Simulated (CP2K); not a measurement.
# C4H6 (1-butyne): PBE/TZV2P-MOLOPT-PBE-GTH (core potential)

Aim: the energy change on altering one bond length of C4H6 (1-butyne) at PBE/TZV2P-MOLOPT-PBE-GTH (core potential), from 2 runs. 

Program for the calculation: CP2K 2026.2.

**Measured values to compare with.**

NIST CCCBDB quotes, for the gas: dipole moment 0.78 D.

How close the calculation comes is told below.

**1. Starting point**

The species is C4H6 (10 atoms), meant as a singlet with charge 0. As SMILES, `C#CCC`. The coordinates come from a PBE0-D4/def2-TZVP relaxation.

Bond lengths: C1–C2 1.201 Å, C2–C3 1.453 Å, C3–C4 1.526 Å, C1–H5 1.064 Å, C3–H6 1.095 Å, C3–H7 1.095 Å, C4–H8 1.092 Å, C4–H9 1.091 Å, C4–H10 1.091 Å. Some angles: C1–C2–C3 178.8°, C2–C3–C4 112.8°, C2–C1–H5 179.7°, C2–C3–H6 108.8°, C2–C3–H7 108.8°, C4–C3–H6 110.0°, C4–C3–H7 110.0°, C3–C4–H8 110.4°, C3–C4–H9 110.8°, C3–C4–H10 110.8°.

**2. The energy at PBE/TZV2P-MOLOPT-PBE-GTH (core potential)**

Contents of mol.inp:

```
&GLOBAL
  PROJECT mol
  RUN_TYPE ENERGY
  PRINT_LEVEL MEDIUM
&END GLOBAL

&FORCE_EVAL
  METHOD Quickstep
  &DFT
    BASIS_SET_FILE_NAME BASIS_MOLOPT_UZH
    POTENTIAL_FILE_NAME POTENTIAL_UZH
    CHARGE 0
    MULTIPLICITY 1
    &QS
      METHOD GPW
      EPS_DEFAULT 1.0E-10
    &END QS
    # plane-wave cutoff in Ry
    &MGRID
      CUTOFF 400
      REL_CUTOFF 50
      NGRIDS 4
    &END MGRID
    # no periodic images
    &POISSON
      PERIODIC NONE
      POISSON_SOLVER MULTIPOLE
    &END POISSON
    &SCF
      SCF_GUESS ATOMIC
      EPS_SCF 1.0E-06
      MAX_SCF 150
      ADDED_MOS 5
      &DIAGONALIZATION
        ALGORITHM STANDARD
      &END DIAGONALIZATION
      &MIXING
        METHOD PULAY_MIXING
        ALPHA 0.4
        NBUFFER 8
      &END MIXING
    &END SCF
    # functional
    &XC
      &XC_FUNCTIONAL PBE
      &END XC_FUNCTIONAL
    &END XC
    # extra output
    &PRINT
      &MOMENTS
        PERIODIC F
        REFERENCE COM
        MAX_MOMENT 1
      &END MOMENTS
      &MO ON
        ENERGIES T
        OCCUPATION_NUMBERS T
        NDIGITS 6
        &EACH
          QS_SCF 0
        &END EACH
        ADD_LAST NUMERIC
      &END MO
      &HIRSHFELD OFF
      &END HIRSHFELD
    &END PRINT
  &END DFT
  # atoms, cell and kinds
  &SUBSYS
    &CELL
      ABC [angstrom] 9.7 11.1 10.5
      PERIODIC NONE
    &END CELL
    &COORD
      C     -0.710750     1.680210    -1.381330
      C     -0.058400     0.889370    -0.756470
      C      0.705410    -0.079680     0.011620
      C     -0.176980    -0.989860     0.861700
      H     -1.283760     2.383410    -1.937480
      H      1.308110    -0.680710    -0.677310
      H      1.415170     0.455960     0.650710
      H      0.435830    -1.700320     1.420050
      H     -0.763300    -0.406590     1.573470
      H     -0.871330    -1.551790     0.235040
    &END COORD
    &TOPOLOGY
      &CENTER_COORDINATES
      &END CENTER_COORDINATES
    &END TOPOLOGY
    &KIND C
      BASIS_SET TZV2P-MOLOPT-PBE-GTH-q4
      POTENTIAL GTH-PBE-q4
    &END KIND
    &KIND H
      BASIS_SET TZV2P-MOLOPT-PBE-GTH-q1
      POTENTIAL GTH-PBE-q1
    &END KIND
  &END SUBSYS
&END FORCE_EVAL
```

Launch:

```sh
$ OMP_NUM_THREADS=1 cp2k.psmp -i mol.inp -o mol.out
```

Log:

```text
CP2K| version string:                                       CP2K version 2026.2
[...]
 GLOBAL| Method name                                                        CP2K
[...]
 GLOBAL| Run type                                                         ENERGY
[...]
 DFT| Spin restricted Kohn-Sham (RKS) calculation                            RKS
 DFT| Multiplicity                                                             1
[...]
 DFT| Charge                                                                   0
[...]
 FUNCTIONAL| PBE:
 QS| Method:                                                                 GPW
[...]
 QS| Density cutoff [a.u.]:                                                200.0
[...]
 QS| Relative density cutoff [a.u.]:                                        25.0
[...]
                             - Atoms:                                         10
[...]
                             - Spherical basis functions:                    200
[...]
 Number of electrons:                                                         22
[...]
     1 NoMix/Diag. 0.40E+00    1.1     0.67511270       -25.5849921507 -2.56E+01
[...]
    21 Pulay/Diag. 0.40E+00    1.3     0.00000047       -26.2498278301 -5.82E-08
  *** SCF run converged in    21 steps ***
[...]
  Overlap energy of the core charge distribution:               0.00001737349506
  Self energy of the core charge distribution:                -61.76468555576952
  Core Hamiltonian energy:                                     19.65182627013194
  Hartree energy:                                              24.92786719375773
  Exchange-correlation energy:                                 -9.06485311174108
  Total energy:                                               -26.24982783012588
[...]
                     Mulliken Population Analysis
 #  Atom  Element  Kind  Atomic population                           Net charge
       1     C        1          4.200683                             -0.200683
       2     C        1          3.951947                              0.048053
       3     C        1          3.697450                              0.302550
       4     C        1          3.842615                              0.157385
       5     H        2          0.962175                              0.037825
       6     H        2          1.083004                             -0.083004
       7     H        2          1.082937                             -0.082937
       8     H        2          1.069968                             -0.069968
       9     H        2          1.054574                             -0.054574
      10     H        2          1.054648                             -0.054648
 # Total charge                             22.000000                 -0.000000
[...]
  Dipole moment [Debye]
    X=  0.3914743E+00 Y= -0.6363749E+00 Z=  0.5150411E+00  Total=      0.9074648
 ENERGY| Total FORCE_EVAL ( QS ) energy [hartree]            -26.249827830125881
[...]
```

Run time: 29 s. Hardware: 1 thread of Arm Neoverse V2, shared host; peak memory 1.4 GiB.

**3. The distorted shape at the same level**

Contents of job.inp:

```
&FORCE_EVAL
 METHOD QS
 &DFT
  BASIS_SET_FILE_NAME BASIS_MOLOPT_UZH
  POTENTIAL_FILE_NAME POTENTIAL_UZH
  CHARGE 0
  MULTIPLICITY 1
  &QS
   METHOD GPW
   EPS_DEFAULT 1.0E-10
  &END QS
  # real-space grids
  &MGRID
   CUTOFF 400
   REL_CUTOFF 50
   NGRIDS 4
  &END MGRID
  # no periodic images
  &POISSON
   PERIODIC NONE
   POISSON_SOLVER MULTIPOLE
  &END POISSON
  # SCF settings
  &SCF
   SCF_GUESS ATOMIC
   EPS_SCF 1.0E-06
   MAX_SCF 150
   ADDED_MOS 5
   &DIAGONALIZATION
    ALGORITHM STANDARD
   &END DIAGONALIZATION
   &MIXING
    METHOD PULAY_MIXING
    ALPHA 0.3
    NBUFFER 4
   &END MIXING
  &END SCF
  # exchange and correlation
  &XC
   &XC_FUNCTIONAL PBE
   &END XC_FUNCTIONAL
  &END XC
  # extra output
  &PRINT
   &MOMENTS
    PERIODIC F
    REFERENCE COM
    MAX_MOMENT 1
   &END MOMENTS
   &MO ON
    ENERGIES T
    OCCUPATION_NUMBERS T
    NDIGITS 6
    &EACH
     QS_SCF 0
    &END EACH
    ADD_LAST NUMERIC
   &END MO
   &HIRSHFELD OFF
   &END HIRSHFELD
  &END PRINT
 &END DFT
 # atoms, cell and kinds
 &SUBSYS
  &CELL
   ABC [angstrom] 9.7 11.7 10.8
   PERIODIC NONE
  &END CELL
  &COORD
   C     -1.201024     2.248608    -1.828034
   C     -0.548674     1.457768    -1.203174
   C      0.215136     0.488718    -0.435084
   C     -0.667254    -0.421462     0.414996
   H     -1.774034     2.951808    -2.384184
   H      0.817836    -0.112312    -1.124014
   H      0.924896     1.024358     0.204006
   H      0.435830    -1.700320     1.420050
   H     -1.253574     0.161808     1.126766
   H     -1.361604    -0.983392    -0.211664
  &END COORD
  &TOPOLOGY
   &CENTER_COORDINATES
   &END CENTER_COORDINATES
  &END TOPOLOGY
  &KIND C
   BASIS_SET TZV2P-MOLOPT-PBE-GTH-q4
   POTENTIAL GTH-PBE-q4
  &END KIND
  &KIND H
   BASIS_SET TZV2P-MOLOPT-PBE-GTH-q1
   POTENTIAL GTH-PBE-q1
  &END KIND
 &END SUBSYS
&END FORCE_EVAL

&GLOBAL
 PROJECT_NAME job
 RUN_TYPE ENERGY
 PRINT_LEVEL MEDIUM
&END GLOBAL
```

Launch:

```sh
$ OMP_NUM_THREADS=1 cp2k.psmp -i job.inp > job.out 2>&1
```

Log, shortened:

```text
CP2K| version string:                                       CP2K version 2026.2
[...]
 GLOBAL| Method name                                                        CP2K
[...]
 GLOBAL| Run type                                                         ENERGY
[...]
 DFT| Spin restricted Kohn-Sham (RKS) calculation                            RKS
 DFT| Multiplicity                                                             1
[...]
 DFT| Charge                                                                   0
[...]
 FUNCTIONAL| PBE:
 QS| Method:                                                                 GPW
[...]
 QS| Density cutoff [a.u.]:                                                200.0
[...]
 QS| Relative density cutoff [a.u.]:                                        25.0
[...]
                             - Atoms:                                         10
[...]
                             - Spherical basis functions:                    200
[...]
 Number of electrons:                                                         22
[...]
     1 NoMix/Diag. 0.30E+00    1.5     0.66467358       -25.4738984056 -2.55E+01
[...]
    27 Pulay/Diag. 0.30E+00    1.7     0.00000095       -26.1315260914 -9.73E-06
  *** SCF run converged in    27 steps ***
[...]
  Overlap energy of the core charge distribution:               0.00001706719981
  Self energy of the core charge distribution:                -61.76468555576952
  Core Hamiltonian energy:                                     19.27992586034506
  Hartree energy:                                              25.24733898862482
  Exchange-correlation energy:                                 -8.89412245184487
  Total energy:                                               -26.13152609144469
[...]
                     Mulliken Population Analysis
 #  Atom  Element  Kind  Atomic population                           Net charge
       1     C        1          4.186103                             -0.186103
       2     C        1          3.961701                              0.038299
       3     C        1          3.763541                              0.236459
       4     C        1          3.913467                              0.086533
[...]
  Dipole moment [Debye]
    X= -0.1042379E+00 Y=  0.3389927E+00 Z= -0.2787000E+00  Total=      0.4510602
 ENERGY| Total FORCE_EVAL ( QS ) energy [hartree]            -26.131526091444691
[...]
```

It took 49 s on 1 thread of Arm Neoverse V2, shared host; peak memory 1.3 GiB.

**4. Outcome**

Level: PBE/TZV2P-MOLOPT-PBE-GTH (core potential).

```
                                                         quantity         value
                                        first shape: total energy  -26.24983 Eh
                                       first shape: dipole moment        0.91 D
                                         first shape: HOMO energy      -6.41 eV
                                         first shape: LUMO energy       0.25 eV
                                       first shape: HOMO–LUMO gap       6.67 eV
                                    distorted shape: total energy  -26.13153 Eh
                                   distorted shape: dipole moment        0.45 D
                                     distorted shape: HOMO energy      -6.65 eV
                                     distorted shape: LUMO energy      -2.69 eV
                                   distorted shape: HOMO–LUMO gap       3.96 eV
energy change with the C4–H8 bond stretched from 1.092 to 1.965 Å      3.219 eV
```

**Reading.** One bond (distorted shape) is far stretched, which a spin-restricted single reference describes badly; a broken-symmetry solution may lie lower. With the C4–H8 bond stretched from 1.092 to 1.965 Å the energy rises by 3.22 eV (74 kcal/mol). The first shape isn't relaxed at this level, so the change isn't measured from a minimum. A restricted reference can't describe the breaking bond well at this length. Experiment gives 0.78 D for the dipole moment (NIST CCCBDB), so the computed value is 0.13 D (16 %) too high.
